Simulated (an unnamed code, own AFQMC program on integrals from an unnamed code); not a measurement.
# NH+ (doublet): AFQMC on the coupled-cluster ladder, cc-pVTZ, part 2 of 2

unnamed code, Gaussian basis, and an in-house AFQMC program on its integrals; all values are calculated; cc-pVTZ, frozen cores. Earlier steps stand in the parts before.

## 11. CCSDT(Q) on UHF

The input, in.yaml:

```yaml
crystal:
  periodic: [false, false, false]
  atoms:
    - {symbol: N, position_ang: [0.000000, 0.000000, 0.000000]}
    - {symbol: H, position_ang: [0.000000, 0.000000, 1.038535]}
basis:
  gaussian: {orbitals: cc-pVTZ}
total_charge: 1
magnetization: {spin_polarized: true, initial_magnetization: 1}
correlation: {method: ccsdt_q, electrons: outside_noble_gas}
```

Command:

```bash
> dft run in.yaml --threads 1 --pin off --events-out ev --progress --plain --max-ram 1843MiB
```

The program printed:

```text
Functional definition: HF
  name "HF"
  cite "Fock, Z. Phys. 61, 126 (1930) doi:10.1007/BF01340294"
  parent pbe
  exchange = exact_x
  correlation = 0
487 factors; integrals over basis functions are off by at most 1.8e-7 eV
mean field evaluation 1: about -1482.9551 eV, gradient 9.3e0 eV
mean field evaluation 2: about -1482.9559 eV, gradient 9.3e0 eV
mean field evaluation 4: about -1483.2891 eV, gradient 5.6e-1 eV
mean field evaluation 8: about -1483.2913 eV, gradient 2.3e-4 eV
mean field evaluation 16: about -1483.5191 eV, gradient 2.8e-2 eV
mean field evaluation 32: about -1483.2913 eV, gradient 1.0e-5 eV
mean field evaluation 64: about -1483.2913 eV, gradient 1.3e-1 eV
mean field evaluation 96: about -1483.2913 eV, gradient 3.0e-3 eV
mean field evaluation 128: about -1483.5192 eV, gradient 6.0e-4 eV
mean field evaluation 160: about -1481.8727 eV, gradient 2.9e0 eV
mean field evaluation 192: about -1481.9608 eV, gradient 7.8e-2 eV
mean field evaluation 224: about -1481.9158 eV, gradient 2.2e0 eV
mean field evaluation 256: about -1479.6950 eV, gradient 1.3e-1 eV
mean field evaluation 288: about -1481.9601 eV, gradient 1.3e-1 eV
mean field evaluation 320: about -1483.2913 eV, gradient 5.8e-3 eV
mean field evaluation 352: about -1483.2913 eV, gradient 2.0e-6 eV
mean field -1483.51916005 eV, -54.5183235664 hartree, gradient 1.1e-6 eV, S^2 1.233902; 10 other end points of the search recorded, 0 dependent functions left out
determinant -1483.51916005 eV, -54.5183235664 hartree, with singles and doubles -1486.95398799 eV, -54.6445511649 hartree
determinant -1481.96073555 eV, -54.4610525226 hartree, with singles and doubles -1485.86889753 eV, -54.6046748261 hartree
determinant -1481.92464727 eV, -54.4597263025 hartree, with singles and doubles -1485.74963422 eV, -54.6002919803 hartree
determinant -1483.29134354 eV, -54.5099514642 hartree, with singles and doubles -1487.05327352 eV, -54.6481998409 hartree
1 core orbitals not correlated: weight in the atoms' cores, before any rotation towards them, 1.000 or more for the frozen orbitals, at most 0.000 for the correlated occupied ones
reference -1483.51916005 eV, -54.5183235664 hartree; 3, 2 occupied and 40, 41 virtual orbitals, 487 factors
second order -2.69838396 eV of doubles, -0.00000000 eV of singles
cycle   1  -3.11236494 eV  change   -4.1e-1 eV  update   4.6e-2
cycle   2  -3.38994646 eV  change   -2.8e-1 eV  update   2.9e-2
cycle   3  -3.43047602 eV  change   -4.1e-2 eV  update   2.0e-2
cycle   4  -3.49598519 eV  change   -6.6e-2 eV  update   1.5e-2
cycle   5  -3.54634580 eV  change   -5.0e-2 eV  update   9.9e-3
cycle   6  -3.55956209 eV  change   -1.3e-2 eV  update   5.6e-3
cycle   7  -3.57304127 eV  change   -1.3e-2 eV  update   3.3e-3
cycle   8  -3.57744063 eV  change   -4.4e-3 eV  update   1.6e-3
cycle   9  -3.57904697 eV  change   -1.6e-3 eV  update   7.8e-4
cycle  10  -3.58048494 eV  change   -1.4e-3 eV  update   5.5e-4
cycle  11  -3.58050744 eV  change   -2.2e-5 eV  update   5.0e-4
cycle  12  -3.58026393 eV  change    2.4e-4 eV  update   4.9e-4
cycle  13  -3.58010471 eV  change    1.6e-4 eV  update   4.9e-4
cycle  14  -3.57992727 eV  change    1.8e-4 eV  update   4.8e-4
cycle  15  -3.57980555 eV  change    1.2e-4 eV  update   4.8e-4
cycle  16  -3.57984085 eV  change   -3.5e-5 eV  update   4.8e-4
cycle  17  -3.57976030 eV  change    8.1e-5 eV  update   4.8e-4
cycle  18  -3.57977758 eV  change   -1.7e-5 eV  update   4.8e-4
cycle  19  -3.57976692 eV  change    1.1e-5 eV  update   4.8e-4
cycle  20  -3.57973714 eV  change    3.0e-5 eV  update   4.8e-4
cycle  21  -3.57981441 eV  change   -7.7e-5 eV  update   4.7e-4
cycle  22  -3.58094895 eV  change   -1.1e-3 eV  update   4.6e-4
cycle  23  -3.58165358 eV  change   -7.0e-4 eV  update   4.4e-4
cycle  24  -3.58172343 eV  change   -7.0e-5 eV  update   4.3e-4
cycle  25  -3.58418748 eV  change   -2.5e-3 eV  update   3.7e-4
cycle  26  -3.58400609 eV  change    1.8e-4 eV  update   9.0e-4
cycle  27  -3.58390403 eV  change    1.0e-4 eV  update   9.2e-4
cycle  28  -3.58329756 eV  change    6.1e-4 eV  update   8.0e-4
cycle  29  -3.58452143 eV  change   -1.2e-3 eV  update   2.0e-4
cycle  30  -3.58375760 eV  change    7.6e-4 eV  update   4.8e-4
cycle  31  -3.58518307 eV  change   -1.4e-3 eV  update   2.6e-4
cycle  32  -3.58459142 eV  change    5.9e-4 eV  update   6.4e-4
cycle  33  -3.58390461 eV  change    6.9e-4 eV  update   2.3e-4
cycle  34  -3.58419460 eV  change   -2.9e-4 eV  update   2.0e-4
cycle  35  -3.58414698 eV  change    4.8e-5 eV  update   1.9e-5
cycle  36  -3.58415460 eV  change   -7.6e-6 eV  update   7.7e-6
cycle  37  -3.58414969 eV  change    4.9e-6 eV  update   3.3e-6
cycle  38  -3.58414648 eV  change    3.2e-6 eV  update   1.4e-6
cycle  39  -3.58414357 eV  change    2.9e-6 eV  update   9.8e-7
cycle  40  -3.58414202 eV  change    1.6e-6 eV  update   5.9e-7
cycle  41  -3.58414100 eV  change    1.0e-6 eV  update   3.6e-7
cycle  42  -3.58414058 eV  change    4.2e-7 eV  update   2.0e-7
perturbative correction -0.00213922 eV, -0.0000786148 hartree
Total energy: -1487.10543985 eV, -54.6501169181 hartree
```

Wall time 12 s (1 thread of Arm Neoverse V1, shared host).

From the report: ⟨S²⟩ of the determinant 1.234 (pure doublet: 0.75); correlation -3.5863 eV; T1 0.128; largest double amplitude 0.13.

## 12. Phaseless AFQMC, CISD trial on UHF

It reads the integrals that the CCSD(T) run on this determinant wrote.

Command:

```bash
> afqmc ham --method phaseless --trial cisd --walkers 60 --populations 1 --least-time 40 --time-step 0.005 --steps-per-block 50 --equilibration-blocks 28 --max-blocks 300 --target-error 0.00027 --factor-cut 1e-05 --start spin_pure --seed 2522 --release-times 0.24,0.51,0.99,1.62,2.4 --release-step 0.03 --release-every 4 --taylor-order 6
```

The program printed:

```text
orbitals 43  electrons 3 2  factors 257 of 257
reference energy -54.51832342 Eh
CCSD correlation -0.12751099 Eh in 21 cycles, weight of the determinant in the CISD state 0.8346
energy of the start -54.634881 Eh
 block  time / (1/Eh)  mean weight  energy / Eh
     1     0.250  1.0016  -54.643116
     2     0.500  1.0011  -54.647763
     3     0.750  0.9989  -54.648036
     4     1.000  0.9996  -54.648573
     5     1.250  0.9992  -54.650142
     6     1.500  0.9973  -54.653763
     7     1.750  0.9989  -54.658202
     8     2.000  1.0008  -54.649618
     9     2.250  1.0002  -54.649637
    10     2.500  0.9988  -54.647969
    13     3.250  0.9992  -54.649057
    17     4.250  0.9974  -54.650097
    21     5.250  1.0007  -54.651640
    25     6.250  1.0006  -54.652615
    29     7.250  0.9995  -54.646384
    33     8.250  0.9997  -54.649541
    37     9.250  1.0003  -54.647352
    41    10.250  1.0007  -54.650313
    45    11.250  0.9928  -54.647421
    49    12.250  1.0008  -54.647326
    53    13.250  0.9970  -54.647764
    57    14.250  1.0012  -54.649419
    61    15.250  0.9985  -54.649268
    65    16.250  0.9986  -54.647532
    69    17.250  0.9987  -54.651904
    73    18.250  0.9981  -54.653974
    77    19.250  1.0020  -54.645308
    81    20.250  1.0009  -54.647065
    85    21.250  0.9999  -54.650741
    89    22.250  1.0018  -54.650559
    93    23.250  1.0028  -54.653015
    97    24.250  1.0028  -54.650919
   101    25.250  1.0005  -54.648176
   105    26.250  1.0028  -54.646572
   109    27.250  0.9994  -54.651022
   113    28.250  0.9988  -54.647450
   117    29.250  0.9990  -54.648191
   121    30.250  0.9986  -54.646639
   125    31.250  0.9994  -54.646177
   129    32.250  1.0032  -54.648550
   133    33.250  1.0025  -54.654462
   137    34.250  1.0000  -54.649753
   141    35.250  0.9986  -54.651089
   145    36.250  1.0002  -54.651608
   149    37.250  1.0000  -54.648415
   153    38.250  0.9993  -54.650454
   157    39.250  0.9960  -54.650011
   161    40.250  0.9980  -54.648705
   165    41.250  1.0025  -54.648657
   169    42.250  0.9999  -54.648841
   173    43.250  1.0012  -54.648388
   177    44.250  1.0005  -54.648823
   181    45.250  1.0004  -54.649342
   185    46.250  1.0012  -54.651435
   189    47.250  0.9996  -54.650034
   193    48.250  1.0045  -54.648914
   197    49.250  0.9999  -54.648601
blocks merged  error / Eh  count
     1  0.000192  170
     2  0.000221  85
     4  0.000226  42
     8  0.000247  21
    16  0.000289  10
released: time / (1/Eh)  energy / Eh  error  mean overlap
  0.24  -54.650083  0.000535  1.0040
  0.51  -54.650352  0.000476  1.0051
  0.99  -54.649674  0.000549  1.0142
  1.62  -54.649810  0.000548  1.0178
  2.40  -54.648895  0.000668  1.0116
energy -54.649248 +/- 0.000247 Eh
```

Hardware: 1 thread of Arm Neoverse V1, shared host.

Energy -1487.0818 ± 0.0067 eV. Caveats: constraint bias not in the error.

## 13. Phaseless AFQMC, single-determinant trial on UHF

It reads the integrals that the CCSD(T) run on this determinant wrote.

Command:

```bash
> afqmc ham --method phaseless --trial hf --walkers 120 --populations 1 --least-time 40 --time-step 0.005 --steps-per-block 20 --equilibration-blocks 112 --max-blocks 600 --target-error 0.00081 --factor-cut 1e-05 --start spin_pure --seed 3713 --taylor-order 6
```

The program printed:

```text
orbitals 43  electrons 3 2  factors 257 of 257
reference energy -54.51832342 Eh
CCSD correlation -0.12751099 Eh in 21 cycles, weight of the determinant in the CISD state 0.8346
energy of the start -54.522356 Eh
 block  time / (1/Eh)  mean weight  energy / Eh
     1     0.100  1.0012  -54.563181
     2     0.200  1.0020  -54.589438
     3     0.300  1.0005  -54.600380
     4     0.400  1.0014  -54.613716
     5     0.500  0.9985  -54.616481
     6     0.600  1.0001  -54.623257
     7     0.700  1.0024  -54.629226
     8     0.800  1.0016  -54.631983
     9     0.900  1.0011  -54.634841
    10     1.000  1.0016  -54.636642
    18     1.800  1.0001  -54.642106
    35     3.500  1.0009  -54.635442
    52     5.200  0.9977  -54.660202
    69     6.900  0.9984  -54.657751
    86     8.600  0.9998  -54.668391
   103    10.300  1.0006  -54.653076
   120    12.000  1.0014  -54.644242
   137    13.700  0.9995  -54.631896
   154    15.400  0.9987  -54.669238
   171    17.100  0.9984  -54.656513
   188    18.800  1.0019  -54.648772
   205    20.500  1.0000  -54.662204
   222    22.200  0.9977  -54.638131
   239    23.900  0.9991  -54.648943
   256    25.600  0.9994  -54.636112
   273    27.300  1.0003  -54.622890
   290    29.000  1.0009  -54.650007
   307    30.700  1.0015  -54.649222
   324    32.400  0.9998  -54.630592
   341    34.100  0.9988  -54.645771
   358    35.800  0.9988  -54.642936
   375    37.500  0.9967  -54.631982
   392    39.200  1.0038  -54.643426
   409    40.900  1.0011  -54.647492
   426    42.600  1.0001  -54.647467
   443    44.300  1.0009  -54.623503
   460    46.000  0.9965  -54.643721
   477    47.700  1.0001  -54.656908
   494    49.400  0.9999  -54.640191
   511    51.100  0.9984  -54.621086
   528    52.800  0.9993  -54.622436
   545    54.500  1.0001  -54.635659
   562    56.200  0.9991  -54.645809
   579    57.900  1.0032  -54.655182
   596    59.600  1.0005  -54.633094
   613    61.300  1.0000  -54.657487
   630    63.000  0.9994  -54.630702
   647    64.700  1.0016  -54.627043
   664    66.400  1.0002  -54.630413
   681    68.100  1.0001  -54.629386
   698    69.800  1.0013  -54.656518
blocks merged  error / Eh  count
     1  0.000469  600
     2  0.000608  300
     4  0.000776  150
     8  0.000935  75
    16  0.001068  37
    32  0.001138  18
    64  0.000739  9
energy -54.641149 +/- 0.001138 Eh
```

Energy -1486.8614 ± 0.0310 eV. Caveats: constraint bias not in the error.

## 14. Free-projection AFQMC, CISD trial on UHF

It reads the integrals that the CCSD(T) run on this determinant wrote.

Command:

```bash
> afqmc ham --method free --trial cisd --walkers 60 --time-step 0.03 --max-blocks 80 --target-error 0.00027 --factor-cut 1e-05 --seed 2770 --times 0,0.3,0.6,1.2,1.8,2.4,3.6,4.8,6 --taylor-order 8
```

The program printed:

```text
orbitals 43  electrons 3 2  factors 257 of 257
reference energy -54.51832342 Eh
CCSD correlation -0.12751099 Eh in 21 cycles, weight of the determinant in the CISD state 0.8346
repeat  energy at the last time / Eh  error
    10  -54.650176  0.001313
    20  -54.650681  0.001300
    30  -54.651123  0.001058
    40  -54.650948  0.000871
    50  -54.650234  0.000781
    60  -54.649676  0.000695
    70  -54.649494  0.000621
    80  -54.649325  0.000570
time / (1/Eh)  energy / Eh  error  mean overlap
  0.00  -54.645875  0.000081  1.1979
  0.30  -54.648887  0.000140  1.1956
  0.60  -54.649778  0.000161  1.1797
  1.20  -54.649609  0.000193  1.1822
  1.80  -54.649443  0.000221  1.1796
  2.40  -54.649550  0.000213  1.1948
  3.60  -54.649687  0.000253  1.1760
  4.80  -54.650045  0.000417  1.1870
  6.00  -54.649325  0.000570  1.2376
energy -54.649325 +/- 0.000570 Eh
```

Energy -1487.0839 ± 0.0155 eV. Caveats: remainder of the start not in the error; start is not spin pure; error above the target.

## 15. AFQMC on the ladder

The full CI on restricted orbitals is not used as the yardstick for these unrestricted rows.

On the UHF determinant, counted from CCSDT(Q) (a yardstick, not exact):

```
                                                             level  energy (eV)  from CCSDT(Q) (kcal/mol)  statistical error (kcal/mol)
                                                                HF   -1483.5192                    +82.70                                       
                                                               MP2   -1486.2175                    +20.48                                       
                                                              CCSD   -1486.9889                     +2.69                                       
                                                           CCSD(T)   -1487.0753                     +0.70                                       
                                                          CCSDT(Q)   -1487.1054                      0.00                                       
               Phaseless AFQMC, CISD trial, step 0.005, 60 walkers   -1487.0818                     +0.55                          0.16
Phaseless AFQMC, single-determinant trial, step 0.005, 120 walkers   -1486.8614                     +5.63                          0.71
          Free-projection AFQMC, CISD trial, step 0.03, 60 walkers   -1487.0839                     +0.50                          0.36
```

The functionals' totals stand on their own zeros and serve differences with other points: PBE -1487.596 eV; r2SCAN -1488.757 eV; PBE0 -1487.859 eV; B3LYP -1489.627 eV; wB97M-V -1489.161 eV; B2PLYP -1488.561 eV.

## 16. What came out

This closing draws on all 2 parts.

| quantity | value |
| --- | --- |
| CCSD(T) on UHF from CCSDT(Q) | +0.70 kcal/mol |
| Phaseless AFQMC, CISD trial on UHF from CCSDT(Q) | +0.55 ± 0.16 kcal/mol |
| Phaseless AFQMC, single-determinant trial on UHF from CCSDT(Q) | +5.63 ± 0.71 kcal/mol |
| Free-projection AFQMC, CISD trial on UHF from CCSDT(Q) | +0.50 ± 0.36 kcal/mol |

In words: On UHF the phaseless walk with the CISD trial lies +0.55 kcal/mol from CCSDT(Q), 4 times its error bar. A single-determinant trial moves the result by +5.08 kcal/mol. Free projection has no constraint; at the last time it gives +0.50 ± 0.36 kcal/mol, and from a start that isn't spin pure other spins can mix in. Error bars are statistical and leave out the constraint, the time step and what remains of the start.
